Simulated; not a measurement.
# LiC− (quintet): inputs that go wrong

2 inputs are run for LiC− (quintet) as typed; the log has to tell whether the result can be used and what must change.

Program: an electronic-structure code, Gaussian basis. Level of theory: the settings change from run to run. These are calculated values, not measurements.

**1. What is computed**

The geometry is a PBE0/def2-TZVPD stationary point (not a proven minimum) of the parent state, kept for this charge and spin. 

2 atoms, charge -1, spin multiplicity 5.

Atoms are counted from 1 here; the program's logs count them from 0.

Bond lengths: C1–Li2 2.011 Å.

**2. Try 1**

in.yaml

```yaml
crystal:
  periodic: [false, false, false]
  atoms:
    - {symbol: C, position_ang: [0.000000, 0.000000, 0.000000]}
    - {symbol: Li, position_ang: [0.000000, 0.000000, 2.011200]}
basis:
  gaussian: {orbitals: cc-pVDZ}
total_charge: -1
correlation: {method: sc_nevpt2, electrons: all, active_space: {window: {electrons: 6, orbitals: 6}}}
magnetization: {spin_polarized: true, initial_magnetization: 4}
```

On the command line:

```sh
$ dft run in.yaml --threads 1 --pin off --events-out ev --progress --plain --max-ram 2393MiB
```

The log of the run:

```text
Error: invalid value for `correlation.active_space`: it starts from restricted Hartree–Fock orbitals; set hamiltonian.xc: hf without magnetization.spin_polarized
```

It took 0.03 s on 1 thread of Arm Neoverse V2, shared host.

**Diagnosis.** The run was refused. An active space is asked on unrestricted orbitals. Cure: drop spin_polarized: true.

**3. Try 2**

in.yaml

```yaml
crystal:
  periodic: [false, false, false]
  atoms:
    - {symbol: C, position_ang: [0.000000, 0.000000, 0.000000]}
    - {symbol: Li, position_ang: [0.000000, 0.000000, 3.800565]}
basis:
  gaussian: {orbitals: "6-31++G**"}
total_charge: -1
magnetization: {spin_polarized: true, initial_magnetization: 4}
correlation: {method: ccsdt_q_b, electrons: outside_noble_gas}
scf: {lower_state_search: off}
output: {forces: true}
```

Launched as before.

The log of the run, cut to the lines that bear on the results:

```text
Functional definition: HF
  name "HF"
  cite "Fock, Z. Phys. 61, 126 (1930) doi:10.1007/BF01340294"
  parent pbe
[...]
600 factors; integrals over basis functions are off by at most 1.6e-7 eV
[...]
mean field -1228.65486520 eV, -45.1522334839 hartree, gradient 1.3e-6 eV, S^2 6.006576; 0 other end points of the search recorded, 0 dependent functions left out
2 core orbitals not correlated: weight in the atoms' cores, before any rotation towards them, 1.000 or more for the frozen orbitals, at most 0.000 for the correlated occupied ones
reference -1228.65486520 eV, -45.1522334839 hartree; 5, 1 occupied and 31, 35 virtual orbitals, 600 factors
second order -1.97670143 eV of doubles, -0.00000000 eV of singles
cycle   1  -2.27358749 eV  change   -3.0e-1 eV  update   5.7e-2
[...]
cycle  27  -2.50060571 eV  change   -4.2e-8 eV  update   7.5e-7
perturbative correction -0.00445471 eV, -0.0001637076 hartree
[...]
Total energy: -1231.15992562 eV, -45.2442927563 hartree
Atom 0 at     0.000000     0.000000     0.000000 Å, force    -0.000000     0.000000     0.449262 eV/Å
Atom 1 at     0.000000     0.000000     3.800565 Å, force     0.000000     0.000000    -0.449262 eV/Å
Dipole moment:     0.000000    -0.000000    -0.075029 e Å
Checks for a lower state left out: starts, cluster_reference, orbital_swaps, neighbouring_geometries, increment
```

It took 39 s on 1 thread of Arm Neoverse V2, shared host; peak memory 0.51 GiB.

**Diagnosis.** The run converged, which proves nothing about the input. The coordinates are scaled by the bohr-ångström factor. The shortest distance is 3.80 Å, against 2.01 Å in the geometry of step 1. Its energy belongs to another geometry. Fix: restore the coordinates in ångström.

**4. How the runs ended**

```
try                        level      ended                                                   cause    time
  1          NEVPT2(6,6)/cc-pVDZ    refused       an active space is asked on unrestricted orbitals  0.03 s
  2  CCSDT(Q)/B on UHF/6-31++G**  converged  the coordinates are scaled by the bohr-ångström factor    39 s
```

1 refused, 1 converged. The input that converges on a wrong geometry or spin is the dangerous one: no error points at it, so geometry and ⟨S²⟩ have to be checked.
